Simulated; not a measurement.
# SiH₄+ (doublet): one geometry, many settings at distance Si1–H3 = 5.146 Å

What do other methods and options give for SiH₄+ (doublet) at this geometry, and how long do they take?

The runs use an electronic-structure code, Gaussian basis; the settings change from run to run.

19 further runs of the same task are left out: 14 that didn't finish, 5 set aside as unsound or not needed.

**1. What is computed**

The geometry derives from a PBE0/def2-TZVP stationary point (not a proven minimum). One bond is set to the value named and the two fragments are kept rigid.

5 atoms, charge 1, spin multiplicity 2.

Atoms are counted from 1 here; the program's logs count them from 0.

Bond lengths: Si1–H2 1.538 Å, Si1–H4 1.538 Å, Si1–H5 1.538 Å. Angles: H2–Si1–H4 90.0°, H2–Si1–H5 180.0°, H4–Si1–H5 90.0°.

**2. CCSD(T) on UHF/def2-mTZVP**

in.yaml

```yaml
crystal:
  periodic: [false, false, false]
  atoms:
    - {symbol: Si, position_ang: [0.001240, 0.079812, -0.080321]}
    - {symbol: H, position_ang: [-0.009926, 1.170671, 1.003459]}
    - {symbol: H, position_ang: [-0.055124, -3.547168, 3.569769]}
    - {symbol: H, position_ang: [0.018083, 1.163642, -1.171056]}
    - {symbol: H, position_ang: [0.012406, -1.011047, -1.164100]}
basis:
  gaussian: {orbitals: def2-mTZVP}
total_charge: 1
magnetization: {spin_polarized: true, initial_magnetization: 1}
correlation: {method: ccsd_t, electrons: outside_noble_gas}
scf: {lower_state_search: light}
```

On the command line:

```bash
> dft run in.yaml --threads 1 --pin off --events-out ev --progress --plain --max-ram 2393MiB
```

The log of the run, cut to the lines that bear on the results:

```text
Functional definition: HF
  name "HF"
  cite "Fock, Z. Phys. 61, 126 (1930) doi:10.1007/BF01340294"
  parent pbe
[...]
329 factors; integrals over basis functions are off by at most 7.7e-4 eV
[...]
mean field -7912.39452733 eV, -290.7751356658 hartree, gradient 1.7e-6 eV, S^2 0.750000; 3 other end points of the search recorded, 0 dependent functions left out
determinant -7912.39452733 eV, -290.7751356658 hartree, with singles and doubles -7914.99258459 eV, -290.8706125090 hartree
determinant -7909.55581093 eV, -290.6708147620 hartree, with singles and doubles -7911.84257733 eV, -290.7548518773 hartree
determinant -7909.46219039 eV, -290.6673742708 hartree, with singles and doubles -7911.64567918 eV, -290.7476160037 hartree
determinant -7909.46209003 eV, -290.6673705826 hartree, with singles and doubles -7911.64660351 eV, -290.7476499723 hartree
5 core orbitals not correlated: weight in the atoms' cores, before any rotation towards them, 1.000 or more for the frozen orbitals, at most 0.000 for the correlated occupied ones
reference -7912.39452733 eV, -290.7751356658 hartree; 4, 3 occupied and 25, 26 virtual orbitals, 329 factors
second order -1.91440099 eV of doubles, -0.00000000 eV of singles
cycle   1  -2.58192507 eV  change   -6.6e-2 eV  update   1.4e-2
[...]
cycle   9  -2.59305612 eV  change    2.2e-6 eV  update   1.9e-6
perturbative correction -0.05206177 eV, -0.0019132346 hartree
Total energy: -7915.03964522 eV, -290.8723419554 hartree
```

It took 0.84 s on 1 thread of Intel Xeon 6975P-C, shared host.

From the report: ⟨S²⟩ of the determinant 0.750 (pure doublet: 0.75); correlation -2.6451 eV; T1 0.016; largest double amplitude 0.10.

**3. CCSDT on UHF/6-31G**

Changes to in.yaml since step 2:

```diff
@@ -9,6 +9,6 @@
 basis:
-  gaussian: {orbitals: def2-mTZVP}
+  gaussian: {orbitals: 6-31G}
 total_charge: 1
 magnetization: {spin_polarized: true, initial_magnetization: 1}
-correlation: {method: ccsd_t, electrons: outside_noble_gas}
-scf: {lower_state_search: light}
+correlation: {method: ccsdt, electrons: valence, diis_vectors: 12}
+accuracy: high
```

Same command.

The log of the run, cut to the lines that bear on the results:

```text
Functional definition: HF
  name "HF"
  cite "Fock, Z. Phys. 61, 126 (1930) doi:10.1007/BF01340294"
  parent pbe
[...]
455 factors; integrals over basis functions are off by at most 3.3e-9 eV
[...]
mean field -7910.99649853 eV, -290.7237590550 hartree, gradient 2.2e-8 eV, S^2 0.750000; 6 other end points of the search recorded, 0 dependent functions left out
determinant -7910.99649853 eV, -290.7237590550 hartree, with singles and doubles -7913.05289512 eV, -290.7993302356 hartree
determinant -7908.29427248 eV, -290.6244540791 hartree, with singles and doubles -7909.94422706 eV, -290.6850887917 hartree
determinant -7908.15909885 eV, -290.6194865398 hartree, with singles and doubles -7909.73676316 eV, -290.6774646339 hartree
determinant -7908.15900128 eV, -290.6194829545 hartree, with singles and doubles -7909.73661485 eV, -290.6774591836 hartree
determinant -7906.86321962 eV, -290.5718638565 hartree, with singles and doubles -7908.37699837 eV, -290.6274941998 hartree
5 core orbitals not correlated: weight in the atoms' cores, before any rotation towards them, 1.000 or more for the frozen orbitals, at most 0.000 for the correlated occupied ones
reference -7910.99649853 eV, -290.7237590550 hartree; 4, 3 occupied and 12, 13 virtual orbitals, 455 factors
second order -1.40584128 eV of doubles, -0.00000000 eV of singles
cycle   1  -1.81304548 eV  change   -4.1e-1 eV  update   6.0e-2
[...]
cycle  25  -2.08449537 eV  change   8.0e-10 eV  update  2.1e-10
Total energy: -7913.08099390 eV, -290.8003628470 hartree
```

Wall time 1.5 s (1 thread of Intel Xeon 6975P-C, shared host).

From the report: ⟨S²⟩ of the determinant 0.750 (pure doublet: 0.75); correlation -2.0845 eV; T1 0.008; largest double amplitude 0.11.

**4. CCSDT(Q)/B on UHF/6-31G**

Changes to in.yaml since step 3:

```diff
@@ -9,6 +9,6 @@
 basis:
-  gaussian: {orbitals: 6-31G}
+  gaussian: {orbitals: 6-31G, fitting: {mean_field: def2-universal-jkfit}}
 total_charge: 1
 magnetization: {spin_polarized: true, initial_magnetization: 1}
-correlation: {method: ccsdt, electrons: valence, diis_vectors: 12}
-accuracy: high
+hamiltonian: {pseudopotentials: {relativity: none}}
+correlation: {method: ccsdt_q_b, electrons: valence}
```

The command is unchanged.

The log of the run, cut to the lines that bear on the results:

```text
Functional definition: HF
  name "HF"
  cite "Fock, Z. Phys. 61, 126 (1930) doi:10.1007/BF01340294"
  parent pbe
[...]
200 factors; integrals over basis functions are off by at most 2.2e-1 eV
[...]
mean field -7910.99671350 eV, -290.7237669549 hartree, gradient 2.2e-6 eV, S^2 0.750000; 9 other end points of the search recorded, 0 dependent functions left out
determinant -7910.99671350 eV, -290.7237669549 hartree, with singles and doubles -7913.05340388 eV, -290.7993489323 hartree
determinant -7908.29414447 eV, -290.6244493749 hartree, with singles and doubles -7909.94437514 eV, -290.6850942334 hartree
determinant -7908.15910056 eV, -290.6194866028 hartree, with singles and doubles -7909.73701150 eV, -290.6774737604 hartree
determinant -7908.15900365 eV, -290.6194830416 hartree, with singles and doubles -7909.73686365 eV, -290.6774683268 hartree
determinant -7906.86303839 eV, -290.5718571965 hartree, with singles and doubles -7908.37707789 eV, -290.6274971219 hartree
5 core orbitals not correlated: weight in the atoms' cores, before any rotation towards them, 1.000 or more for the frozen orbitals, at most 0.000 for the correlated occupied ones
reference -7910.99671350 eV, -290.7237669549 hartree; 4, 3 occupied and 12, 13 virtual orbitals, 200 factors
second order -1.40335827 eV of doubles, -0.00000000 eV of singles
cycle   1  -1.81253604 eV  change   -4.1e-1 eV  update   6.0e-2
[...]
cycle  11  -2.08481014 eV  change    1.1e-8 eV  update   8.7e-7
perturbative correction -0.00106623 eV, -0.0000391831 hartree
Total energy: -7913.08258986 eV, -290.8004214974 hartree
```

Wall time 2 s (1 thread of Intel Xeon 6975P-C, shared host).

From the report: ⟨S²⟩ of the determinant 0.750 (pure doublet: 0.75); correlation -2.0859 eV; T1 0.008; largest double amplitude 0.11.

**5. MP2 on UHF/STO-3G**

Changes to in.yaml since step 4:

```diff
@@ -9,3 +9,3 @@
 basis:
-  gaussian: {orbitals: 6-31G, fitting: {mean_field: def2-universal-jkfit}}
+  gaussian: {orbitals: STO-3G}
 total_charge: 1
@@ -13,2 +13,4 @@
 hamiltonian: {pseudopotentials: {relativity: none}}
-correlation: {method: ccsdt_q_b, electrons: valence}
+correlation: {method: mp2, electrons: outside_noble_gas}
+accuracy: high
+output: {forces: true}
```

The command is unchanged.

The log of the run, cut to the lines that bear on the results:

```text
Functional definition: HF
  name "HF"
  cite "Fock, Z. Phys. 61, 126 (1930) doi:10.1007/BF01340294"
  parent pbe
[...]
197 factors; integrals over basis functions are off by at most 5.7e-9 eV
[...]
mean field -7822.46300618 eV, -287.4702132212 hartree, gradient 3.7e-8 eV, S^2 0.750000; 0 other end points of the search recorded, 0 dependent functions left out
5 core orbitals not correlated: weight in the atoms' cores, before any rotation towards them, 0.999 or more for the frozen orbitals, at most 0.000 for the correlated occupied ones
reference -7822.46300618 eV, -287.4702132212 hartree; 4, 3 occupied and 4, 5 virtual orbitals, 197 factors
second order -1.26795376 eV of doubles, -0.00000000 eV of singles
[...]
Total energy: -7823.73095993 eV, -287.5168096623 hartree
Atom 0 at     0.001240     0.079812    -0.080321 Å, force     0.061858     3.980486    -4.005848 eV/Å
Atom 1 at    -0.009926     1.170671     1.003459 Å, force    -0.010347    -2.395612     0.325234 eV/Å
Atom 2 at    -0.055124    -3.547168     3.569769 Å, force     0.000000     0.000008    -0.000008 eV/Å
Atom 3 at     0.018083     1.163642    -1.171056 Å, force    -0.019814    -1.275034     1.283158 eV/Å
Atom 4 at     0.012406    -1.011047    -1.164100 Å, force    -0.031697    -0.309848     2.397464 eV/Å
Dipole moment:     0.000702     0.045148    -0.045435 e Å
```

It took 0.12 s on 1 thread of Intel Xeon 6975P-C, shared host.

From the report: ⟨S²⟩ of the determinant 0.750 (pure doublet: 0.75).

**6. MP2 on ROHF/6-31G**

Changes to in.yaml since step 5:

```diff
@@ -9,8 +9,5 @@
 basis:
-  gaussian: {orbitals: STO-3G}
+  gaussian: {orbitals: 6-31G}
 total_charge: 1
-magnetization: {spin_polarized: true, initial_magnetization: 1}
-hamiltonian: {pseudopotentials: {relativity: none}}
+magnetization: {spin_polarized: false, initial_magnetization: 1}
 correlation: {method: mp2, electrons: outside_noble_gas}
-accuracy: high
-output: {forces: true}
```

The command is unchanged.

The log of the run, cut to the lines that bear on the results:

```text
Functional definition: HF
  name "HF"
  cite "Fock, Z. Phys. 61, 126 (1930) doi:10.1007/BF01340294"
  parent pbe
[...]
268 factors; integrals over basis functions are off by at most 2.1e-4 eV
[...]
mean field -7910.99645716 eV, -290.7237575347 hartree, gradient 1.3e-6 eV, S^2 0.750000; 4 other end points of the search recorded, 0 dependent functions left out
[...]
5 core orbitals not correlated: weight in the atoms' cores, before any rotation towards them, 1.000 or more for the frozen orbitals, at most 0.000 for the correlated occupied ones
reference -7910.99645716 eV, -290.7237575347 hartree; 4, 3 occupied and 12, 13 virtual orbitals, 268 factors
second order -1.40580669 eV of doubles, -0.00000005 eV of singles
Total energy: -7912.40226390 eV, -290.7754199794 hartree
```

Wall time 0.15 s (1 thread of Intel Xeon 6975P-C, shared host).

**7. HF/6-31++G****

Changes to in.yaml since step 6:

```diff
@@ -9,5 +9,6 @@
 basis:
-  gaussian: {orbitals: 6-31G}
+  gaussian: {orbitals: "6-31++G**"}
 total_charge: 1
 magnetization: {spin_polarized: false, initial_magnetization: 1}
-correlation: {method: mp2, electrons: outside_noble_gas}
+hamiltonian: {xc: hf}
+output: {orbitals: {seedname: orbitals}}
```

Launched as before.

The log of the run:

```text
Functional definition: HF
  name "HF"
  cite "Fock, Z. Phys. 61, 126 (1930) doi:10.1007/BF01340294"
  parent pbe
  exchange = exact_x
  correlation = 0
417 factors; integrals over basis functions are off by at most 1.9e-3 eV
mean field evaluation 1: about -7904.7774 eV, gradient 1.3e1 eV
mean field evaluation 2: about -7904.8021 eV, gradient 1.3e1 eV
mean field evaluation 4: about -7911.7808 eV, gradient 7.4e0 eV
mean field evaluation 8: about -7912.0877 eV, gradient 3.5e-1 eV
mean field evaluation 16: about -7881.1708 eV, gradient 4.7e1 eV
mean field evaluation 32: about -7901.3857 eV, gradient 1.3e1 eV
mean field -7912.08884688 eV, -290.7639021164 hartree, gradient 1.7e-5 eV, S^2 0.750000; 3 other end points of the search recorded, 0 dependent functions left out
reference -7912.08884688 eV, -290.7639021164 hartree; 9, 8 occupied and 38, 39 virtual orbitals, 417 factors
Total energy: -7912.08884688 eV, -290.7639021164 hartree
```

Run time: 0.3 s. Hardware: 1 thread of Intel Xeon 6975P-C, shared host.

**8. CASSCF(3,6)/def2-SVP**

Changes to in.yaml since step 7:

```diff
@@ -9,6 +9,6 @@
 basis:
-  gaussian: {orbitals: "6-31++G**"}
+  gaussian: {orbitals: def2-SVP}
 total_charge: 1
 magnetization: {spin_polarized: false, initial_magnetization: 1}
-hamiltonian: {xc: hf}
-output: {orbitals: {seedname: orbitals}}
+hamiltonian: {pseudopotentials: {relativity: none}}
+correlation: {active_space: {window: {electrons: 3, orbitals: 6}}}
```

The command is unchanged.

The log of the run:

```text
Functional definition: HF
  name "HF"
  cite "Fock, Z. Phys. 61, 126 (1930) doi:10.1007/BF01340294"
  parent pbe
  exchange = exact_x
  correlation = 0
374 factors; integrals over basis functions are off by at most 1.3e-3 eV
mean field evaluation 1: about -7902.8210 eV, gradient 1.2e1 eV
mean field evaluation 2: about -7902.8247 eV, gradient 1.2e1 eV
mean field evaluation 4: about -7909.7232 eV, gradient 7.3e0 eV
mean field evaluation 8: about -7909.9993 eV, gradient 5.6e-1 eV
mean field evaluation 16: about -7902.8210 eV, gradient 1.2e1 eV
mean field evaluation 32: about -7909.3036 eV, gradient 1.0e1 eV
mean field -7910.00138645 eV, -290.6871893604 hartree, gradient 2.3e-6 eV, S^2 0.750000; 4 other end points of the search recorded, 0 dependent functions left out
reference -7910.00138645 eV, -290.6871893604 hartree; 9, 8 occupied and 29, 30 virtual orbitals, 374 factors
state -7910.88213439 eV, -290.7195562502 hartree
Total energy: -7910.88213439 eV, -290.7195562502 hartree
```

It took 0.84 s on 1 thread of Intel Xeon 6975P-C, shared host.

From the report: 90 determinants; active occupations 1.95, 1.00, 0.04, 0.01, 0.01, 0.00.

**9. CCSD on UHF/aug-cc-pVDZ**

Changes to in.yaml since step 8:

```diff
@@ -9,6 +9,5 @@
 basis:
-  gaussian: {orbitals: def2-SVP}
+  gaussian: {orbitals: aug-cc-pVDZ}
 total_charge: 1
-magnetization: {spin_polarized: false, initial_magnetization: 1}
-hamiltonian: {pseudopotentials: {relativity: none}}
-correlation: {active_space: {window: {electrons: 3, orbitals: 6}}}
+magnetization: {spin_polarized: true, initial_magnetization: 1}
+correlation: {method: ccsd, electrons: valence}
```

Launched as before.

The log of the run, cut to the lines that bear on the results:

```text
Functional definition: HF
  name "HF"
  cite "Fock, Z. Phys. 61, 126 (1930) doi:10.1007/BF01340294"
  parent pbe
[...]
612 factors; integrals over basis functions are off by at most 9.7e-4 eV
[...]
mean field -7912.56539901 eV, -290.7814150842 hartree, gradient 2.2e-6 eV, S^2 0.750000; 4 other end points of the search recorded, 0 dependent functions left out
determinant -7912.56539901 eV, -290.7814150842 hartree, with singles and doubles -7915.89271281 eV, -290.9036916109 hartree
determinant -7909.78241168 eV, -290.6791421861 hartree, with singles and doubles -7912.67477216 eV, -290.7854344731 hartree
determinant -7909.65060894 eV, -290.6742985247 hartree, with singles and doubles -7912.44566781 eV, -290.7770150437 hartree
determinant -7909.65050926 eV, -290.6742948616 hartree, with singles and doubles -7912.44575716 eV, -290.7770183272 hartree
5 core orbitals not correlated: weight in the atoms' cores, before any rotation towards them, 1.000 or more for the frozen orbitals, at most 0.000 for the correlated occupied ones
reference -7912.56539901 eV, -290.7814150842 hartree; 4, 3 occupied and 54, 55 virtual orbitals, 612 factors
second order -2.53329941 eV of doubles, -0.00000000 eV of singles
cycle   1  -3.29576862 eV  change   -8.0e-2 eV  update   1.3e-2
[...]
cycle   8  -3.29936219 eV  change   -5.8e-7 eV  update   4.3e-6
Total energy: -7915.86476120 eV, -290.9026644081 hartree
```

Wall time 3 s (1 thread of Intel Xeon 6975P-C, shared host).

From the report: ⟨S²⟩ of the determinant 0.750 (pure doublet: 0.75); correlation -3.2994 eV; T1 0.014; largest double amplitude 0.09.

**10. CCSDT(Q) on UHF/def2-SVP**

Changes to in.yaml since step 9:

```diff
@@ -9,5 +9,5 @@
 basis:
-  gaussian: {orbitals: aug-cc-pVDZ}
+  gaussian: {orbitals: def2-SVP}
 total_charge: 1
 magnetization: {spin_polarized: true, initial_magnetization: 1}
-correlation: {method: ccsd, electrons: valence}
+correlation: {method: ccsdt_q, electrons: valence}
```

The command is unchanged.

The log of the run, cut to the lines that bear on the results:

```text
Functional definition: HF
  name "HF"
  cite "Fock, Z. Phys. 61, 126 (1930) doi:10.1007/BF01340294"
  parent pbe
[...]
606 factors; integrals over basis functions are off by at most 2.3e-7 eV
[...]
mean field -7910.00139955 eV, -290.6871898418 hartree, gradient 3.9e-6 eV, S^2 0.750000; 9 other end points of the search recorded, 0 dependent functions left out
determinant -7910.00139955 eV, -290.6871898418 hartree, with singles and doubles -7913.22166940 eV, -290.8055325762 hartree
determinant -7907.19900614 eV, -290.5842037835 hartree, with singles and doubles -7909.97560991 eV, -290.6862420900 hartree
determinant -7907.08851235 eV, -290.5801432119 hartree, with singles and doubles -7909.76041836 eV, -290.6783339464 hartree
determinant -7907.08839998 eV, -290.5801390823 hartree, with singles and doubles -7909.75984673 eV, -290.6783129397 hartree
determinant -7906.21886966 eV, -290.5481844325 hartree, with singles and doubles -7908.79153581 eV, -290.6427281695 hartree
5 core orbitals not correlated: weight in the atoms' cores, before any rotation towards them, 1.000 or more for the frozen orbitals, at most 0.000 for the correlated occupied ones
reference -7910.00139955 eV, -290.6871898418 hartree; 4, 3 occupied and 29, 30 virtual orbitals, 606 factors
second order -2.44981914 eV of doubles, -0.00000000 eV of singles
cycle   1  -2.95795482 eV  change   -5.1e-1 eV  update   6.2e-2
[...]
cycle  14  -3.26631557 eV  change    4.2e-7 eV  update   1.6e-7
perturbative correction -0.00188831 eV, -0.0000693942 hartree
Total energy: -7913.26960343 eV, -290.8072941192 hartree
```

Wall time 4.8 s (1 thread of Intel Xeon 6975P-C, shared host).

From the report: ⟨S²⟩ of the determinant 0.750 (pure doublet: 0.75); correlation -3.2682 eV; T1 0.014; largest double amplitude 0.10.

**11. All runs side by side**


```
                    level         correlated  functions  energy (eV)  from FCI (meV)    time
CCSD(T) on UHF/def2-mTZVP  outside noble gas         34   -7915.0396                  0.84 s
       CCSDT on UHF/6-31G            valence         21   -7913.0810             1.6   1.5 s
  CCSDT(Q)/B on UHF/6-31G            valence         21   -7913.0826                     2 s
        MP2 on UHF/STO-3G  outside noble gas         13   -7823.7310                  0.12 s
        MP2 on ROHF/6-31G  outside noble gas         21   -7912.4023           680.3  0.15 s
             HF/6-31++G**                            47   -7912.0888                   0.3 s
     CASSCF(3,6)/def2-SVP                            38   -7910.8821                  0.84 s
  CCSD on UHF/aug-cc-pVDZ            valence         63   -7915.8648                     3 s
 CCSDT(Q) on UHF/def2-SVP            valence         38   -7913.2696                   4.8 s
```

**12. What came out**

| quantity | value |
| --- | --- |
| runs | 9 |
| quickest | MP2 on UHF/STO-3G, 0.12 s |
| slowest | CCSDT(Q) on UHF/def2-SVP, 4.8 s |

**Reading.** Total energies in different bases, with other cores or another treatment of relativity can't be set against each other. CCSDT(Q) on UHF/def2-SVP took 40 times as long as MP2 on UHF/STO-3G; the jobs differ in more than the method. Among the correlated runs with a miss given, it spans +2 to +680 meV.
